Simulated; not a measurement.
# C₃H₅NO: one molecule under many settings, part 2 of 2

Gaussian basis; the settings change from run to run. Earlier steps stand in the parts before.

## Step 6: SPW92/def2-TZVP

Contents of in.yaml:

```yaml
crystal:
  periodic: [false, false, false]
  atoms:
    - {symbol: C, position_ang: [-1.384991, -1.047185, -0.212443]}
    - {symbol: O, position_ang: [-0.912652, 0.207974, 0.293805]}
    - {symbol: C, position_ang: [0.368472, 0.388572, 0.115193]}
    - {symbol: N, position_ang: [1.381815, -0.164034, -0.360977]}
    - {symbol: C, position_ang: [1.490454, 1.244254, 0.294444]}
    - {symbol: H, position_ang: [-2.451842, -1.072052, -0.006350]}
    - {symbol: H, position_ang: [-1.201169, -1.111804, -1.286214]}
    - {symbol: H, position_ang: [-0.878303, -1.870529, 0.293848]}
    - {symbol: H, position_ang: [2.004744, 1.294312, 1.251199]}
    - {symbol: H, position_ang: [1.666573, 2.079293, -0.379404]}
basis:
  gaussian: {orbitals: def2-TZVP}
hamiltonian: {xc: {name: SPW92}}
output: {forces: true}
```

Command:

```console
$ dft run in.yaml --threads 2 --pin off --events-out ev --progress --plain --max-ram 4352MiB
```

What it wrote, cut to the lines that bear on the results:

```text
Functional definition: SPW92
  name "SPW92"
  cite "Dirac, Proc. Camb. Phil. Soc. 26, 376 (1930) doi:10.1017/S0305004100016108"
  cite "Slater, Phys. Rev. 81, 385 (1951) doi:10.1103/PhysRev.81.385"
  cite "Perdew & Wang, Phys. Rev. B 45, 13244 (1992) doi:10.1103/PhysRevB.45.13244"
[...]
1066 factors; their error is unknown
[...]
mean field -6673.55680026 eV, -245.2486889102 hartree, gradient 5.6e-6 eV, S^2 0.000000; 0 other end points of the search recorded, 0 dependent functions left out
[...]
reference -6673.55683458 eV, -245.2486901714 hartree; 19, 19 occupied and 166, 166 virtual orbitals, 1066 factors
Total energy: -6673.55683458 eV, -245.2486901714 hartree
Atom 0 at    -1.384991    -1.047185    -0.212443 Å, force     0.164765     0.415121     0.165836 eV/Å
Atom 1 at    -0.912652     0.207974     0.293805 Å, force     0.103615    -0.082702    -0.061553 eV/Å
Atom 2 at     0.368472     0.388572     0.115193 Å, force    -0.440433     0.182402     0.179293 eV/Å
Atom 3 at     1.381815    -0.164034    -0.360977 Å, force     0.257005    -0.286246    -0.191066 eV/Å
Atom 4 at     1.490454     1.244254     0.294444 Å, force    -0.235237    -0.184995    -0.040261 eV/Å
Atom 5 at    -2.451842    -1.072052    -0.006350 Å, force    -0.329961    -0.012900     0.061368 eV/Å
Atom 6 at    -1.201169    -1.111804    -1.286214 Å, force     0.081577    -0.017832    -0.343233 eV/Å
Atom 7 at    -0.878303    -1.870529     0.293848 Å, force     0.183548    -0.257799     0.156348 eV/Å
Atom 8 at     2.004744     1.294312     1.251199 Å, force     0.161870    -0.003624     0.298559 eV/Å
Atom 9 at     1.666573     2.079293    -0.379404 Å, force     0.053251     0.248575    -0.225291 eV/Å
Dipole moment:    -0.407722    -0.013673     0.077955 e Å
```

It took 1.8 s on 2 threads of Arm Neoverse V1, shared host.

Largest force 0.509 eV/Å, dipole 1.99 D.

## Step 7: SVWN5/cc-pVTZ

in.yaml, as its differences from that of step 6:

```diff
@@ -14,4 +14,4 @@
 basis:
-  gaussian: {orbitals: def2-TZVP}
-hamiltonian: {xc: {name: SPW92}}
+  gaussian: {orbitals: cc-pVTZ}
+hamiltonian: {xc: {name: SVWN5}}
 output: {forces: true}
```

Launched as before.

What it wrote, cut to the lines that bear on the results:

```text
Functional definition: SVWN5
  name "SVWN5"
  cite "Dirac, Proc. Camb. Phil. Soc. 26, 376 (1930) doi:10.1017/S0305004100016108"
  cite "Slater, Phys. Rev. 81, 385 (1951) doi:10.1103/PhysRev.81.385"
  cite "Vosko, Wilk & Nusair, Can. J. Phys. 58, 1200 (1980) doi:10.1139/p80-159"
[...]
1134 factors; their error is unknown
[...]
mean field -6673.70434747 eV, -245.2541111703 hartree, gradient 2.0e-5 eV, S^2 0.000000; 0 other end points of the search recorded, 0 dependent functions left out
[...]
reference -6673.70437961 eV, -245.2541123514 hartree; 19, 19 occupied and 201, 201 virtual orbitals, 1134 factors
Total energy: -6673.70437961 eV, -245.2541123514 hartree
Atom 0 at    -1.384991    -1.047185    -0.212443 Å, force     0.160678     0.398939     0.158894 eV/Å
Atom 1 at    -0.912652     0.207974     0.293805 Å, force     0.060827    -0.064791    -0.044106 eV/Å
Atom 2 at     0.368472     0.388572     0.115193 Å, force    -0.432044     0.183497     0.178132 eV/Å
Atom 3 at     1.381815    -0.164034    -0.360977 Å, force     0.278422    -0.325984    -0.214635 eV/Å
Atom 4 at     1.490454     1.244254     0.294444 Å, force    -0.210959    -0.138609    -0.022996 eV/Å
Atom 5 at    -2.451842    -1.072052    -0.006350 Å, force    -0.298066    -0.017132     0.052829 eV/Å
Atom 6 at    -1.201169    -1.111804    -1.286214 Å, force     0.078055    -0.021604    -0.314402 eV/Å
Atom 7 at    -0.878303    -1.870529     0.293848 Å, force     0.170364    -0.239018     0.138117 eV/Å
Atom 8 at     2.004744     1.294312     1.251199 Å, force     0.145853    -0.002557     0.272747 eV/Å
Atom 9 at     1.666573     2.079293    -0.379404 Å, force     0.046870     0.227258    -0.204580 eV/Å
Dipole moment:    -0.406683    -0.017044     0.076120 e Å
```

Wall time 2.1 s (2 threads of Arm Neoverse V1, shared host).

Largest force 0.502 eV/Å, dipole 1.99 D.

## Step 8: B3LYP/x2c-TZVPPall

This run has atoms shaken by 0.03 Å, density fitting with cc-pVTZ-jkfit, D3(BJ) dispersion, high accuracy.

Contents of in.yaml:

```yaml
crystal:
  periodic: [false, false, false]
  atoms:
    - {symbol: C, position_ang: [-1.334031, -1.095778, -0.235810]}
    - {symbol: O, position_ang: [-0.897100, 0.198681, 0.290219]}
    - {symbol: C, position_ang: [0.374420, 0.404625, 0.094534]}
    - {symbol: N, position_ang: [1.420423, -0.134628, -0.430558]}
    - {symbol: C, position_ang: [1.472472, 1.238368, 0.323015]}
    - {symbol: H, position_ang: [-2.430729, -1.065765, -0.015340]}
    - {symbol: H, position_ang: [-1.160847, -1.093329, -1.324966]}
    - {symbol: H, position_ang: [-0.870259, -1.829650, 0.307382]}
    - {symbol: H, position_ang: [1.992477, 1.263604, 1.217762]}
    - {symbol: H, position_ang: [1.655566, 2.077270, -0.287463]}
basis:
  gaussian: {orbitals: x2c-TZVPPall, fitting: {mean_field: cc-pVTZ-jkfit}}
hamiltonian: {xc: {name: B3LYP}, dispersion: d3bj}
accuracy: high
```

Launched as before.

What it wrote, cut to the lines that bear on the results:

```text
Functional definition: B3LYP
  name "B3LYP"
  cite "Stephens, Devlin, Chabalowski & Frisch, J. Phys. Chem. 98, 11623 (1994) doi:10.1021/j100096a001"
  cite "Becke, Phys. Rev. A 38, 3098 (1988) doi:10.1103/PhysRevA.38.3098"
  cite "Lee, Yang & Parr, Phys. Rev. B 37, 785 (1988) doi:10.1103/PhysRevB.37.785"
  cite "Vosko, Wilk & Nusair, Can. J. Phys. 58, 1200 (1980) doi:10.1139/p80-159"
[...]
545 factors; integrals over basis functions are off by at most 7.1e-1 eV
[...]
mean field -6733.10418618 eV, -247.4370149802 hartree, gradient 7.2e-9 eV, S^2 0.000000; 0 other end points of the search recorded, 0 dependent functions left out
reference -6733.10422827 eV, -247.4370165271 hartree; 19, 19 occupied and 206, 206 virtual orbitals, 545 factors
Total energy: -6733.38457883 eV, -247.4473192201 hartree
Relativity: scalar
```

Wall time 6 s (2 threads of Arm Neoverse V1, shared host); peak memory 0.34 GiB.

## Step 9: r2SCAN50/STO-3G

Contents of in.yaml:

```yaml
crystal:
  periodic: [false, false, false]
  atoms:
    - {symbol: C, position_ang: [-1.384991, -1.047185, -0.212443]}
    - {symbol: O, position_ang: [-0.912652, 0.207974, 0.293805]}
    - {symbol: C, position_ang: [0.368472, 0.388572, 0.115193]}
    - {symbol: N, position_ang: [1.381815, -0.164034, -0.360977]}
    - {symbol: C, position_ang: [1.490454, 1.244254, 0.294444]}
    - {symbol: H, position_ang: [-2.451842, -1.072052, -0.006350]}
    - {symbol: H, position_ang: [-1.201169, -1.111804, -1.286214]}
    - {symbol: H, position_ang: [-0.878303, -1.870529, 0.293848]}
    - {symbol: H, position_ang: [2.004744, 1.294312, 1.251199]}
    - {symbol: H, position_ang: [1.666573, 2.079293, -0.379404]}
basis:
  gaussian: {orbitals: STO-3G}
hamiltonian: {xc: {name: r2SCAN50}}
output: {forces: true}
```

The command is unchanged.

What it wrote, cut to the lines that bear on the results:

```text
Functional definition: r2SCAN50
  name "r2SCAN50"
  cite "Bursch, Neugebauer, Ehlert & Grimme, J. Chem. Phys. 156, 134105 (2022) doi:10.1063/5.0086040"
  cite "Furness, Kaplan, Ning, Perdew & Sun, J. Phys. Chem. Lett. 11, 8208 (2020) doi:10.1021/acs.jpclett.0c02405"
  cite "Furness, Kaplan, Ning, Perdew & Sun, J. Phys. Chem. Lett. 11, 9248 (2020) doi:10.1021/acs.jpclett.0c03077"
  parent r2scan
[...]
426 factors; integrals over basis functions are off by at most 2.7e-5 eV
[...]
mean field -6636.15659416 eV, -243.8742566870 hartree, gradient 4.0e-6 eV, S^2 0.000000; 0 other end points of the search recorded, 0 dependent functions left out
[...]
reference -6636.15659731 eV, -243.8742568028 hartree; 19, 19 occupied and 11, 11 virtual orbitals, 426 factors
Total energy: -6636.15659731 eV, -243.8742568028 hartree
Atom 0 at    -1.384991    -1.047185    -0.212443 Å, force     0.323471    -0.198202    -0.162237 eV/Å
Atom 1 at    -0.912652     0.207974     0.293805 Å, force    -2.758837     0.862799     0.986454 eV/Å
Atom 2 at     0.368472     0.388572     0.115193 Å, force    -1.968874     0.894205     0.839657 eV/Å
Atom 3 at     1.381815    -0.164034    -0.360977 Å, force     3.700654    -1.586733    -1.531349 eV/Å
Atom 4 at     1.490454     1.244254     0.294444 Å, force     1.015271     0.319296    -0.056887 eV/Å
Atom 5 at    -2.451842    -1.072052    -0.006350 Å, force    -0.280546    -0.104357     0.007448 eV/Å
Atom 6 at    -1.201169    -1.111804    -1.286214 Å, force    -0.035172    -0.159111    -0.232783 eV/Å
Atom 7 at    -0.878303    -1.870529     0.293848 Å, force     0.017642    -0.282601     0.024279 eV/Å
Atom 8 at     2.004744     1.294312     1.251199 Å, force    -0.006356     0.126212     0.065072 eV/Å
Atom 9 at     1.666573     2.079293    -0.379404 Å, force    -0.007254     0.128491     0.060345 eV/Å
Dipole moment:    -0.380204    -0.051594     0.053976 e Å
```

It took 1.6 s on 2 threads of Arm Neoverse V1, shared host.

Largest force 4.308 eV/Å, dipole 1.86 D.

## Step 10: BHLYP/cc-pVDZ

Options: D3(BJ) with three-body dispersion.

in.yaml, as its differences from that of step 9:

```diff
@@ -14,4 +14,3 @@
 basis:
-  gaussian: {orbitals: STO-3G}
-hamiltonian: {xc: {name: r2SCAN50}}
-output: {forces: true}
+  gaussian: {orbitals: cc-pVDZ}
+hamiltonian: {xc: {name: BHLYP}, dispersion: d3bjatm}
```

The command is unchanged.

What it wrote:

```text
Functional definition: BHLYP
  name "BHLYP"
  cite "Becke, J. Chem. Phys. 98, 1372 (1993) doi:10.1063/1.464304"
  cite "Becke, Phys. Rev. A 38, 3098 (1988) doi:10.1103/PhysRevA.38.3098"
  cite "Lee, Yang & Parr, Phys. Rev. B 37, 785 (1988) doi:10.1103/PhysRevB.37.785"
  parameter a = 0.5
  exchange = (1 - a)*b88_x + a*exact_x
  correlation = lyp_c
1249 factors; their error is unknown
mean field evaluation 1: about -6720.1702 eV, gradient 3.8e1 eV
mean field evaluation 2: about -6720.5364 eV, gradient 3.7e1 eV
mean field evaluation 4: about -6723.3350 eV, gradient 2.3e0 eV
mean field evaluation 8: about -6723.3458 eV, gradient 4.8e-2 eV
mean field evaluation 16: about -6723.3748 eV, gradient 8.9e-5 eV
mean field -6723.37482387 eV, -247.0794675100 hartree, gradient 3.6e-5 eV, S^2 0.000000; 0 other end points of the search recorded, 0 dependent functions left out
reference -6723.37497578 eV, -247.0794730928 hartree; 19, 19 occupied and 76, 76 virtual orbitals, 1249 factors
Total energy: -6723.58608258 eV, -247.0872311245 hartree
```

It took 1.4 s on 2 threads of Arm Neoverse V1, shared host.

## Step 11: All runs side by side

```tsv
level	charge	multiplicity	geometry	functions	energy (eV)	time
B97/cc-pVTZ-DK	0	1	relaxed	220	-6730.661	6.5 s
wB97X/def2-SVPD	0	1	scaled, point charge	143	-6718.590	7 s
B2PLYP/6-31++G**	0	1	shaken, point charge	125	-6720.895	9 s
revPBE/6-31G	0	1	shaken	55	-6713.716	1.1 s
SPW92/def2-TZVP	0	1	relaxed	185	-6673.557	1.8 s
SVWN5/cc-pVTZ	0	1	relaxed	220	-6673.704	2.1 s
B3LYP/x2c-TZVPPall	0	1	shaken	225	-6733.385	6 s
r2SCAN50/STO-3G	0	1	relaxed	30	-6636.157	1.6 s
BHLYP/cc-pVDZ	0	1	relaxed	95	-6723.586	1.4 s
```

## Step 12: What came out

The summary covers parts 1 to 2.

| quantity | value |
| --- | --- |
| runs | 9 |
| quickest | revPBE/6-31G, 1.1 s |
| slowest | B2PLYP/6-31++G**, 9 s |
| spread of total energies, same state and geometry | 94.5 eV |
| dipole, same state and geometry | 1.86 to 1.99 D |

**Reading.** B2PLYP/6-31++G** took 8 times as long as revPBE/6-31G. The jobs differ in tasks and options as well as level. Total energies at one charge and spin differ by 95 eV between levels, so only differences within one level mean anything. At the PBE0-D4/def2-TZVP geometry and in the same state, runs without warnings or point charges leave forces up to 4.31 eV/Å (r2SCAN50/STO-3G), against 38.1 eV/Å where the atoms were moved. At that geometry and state the dipole changes by 7 % between the lowest and highest value.
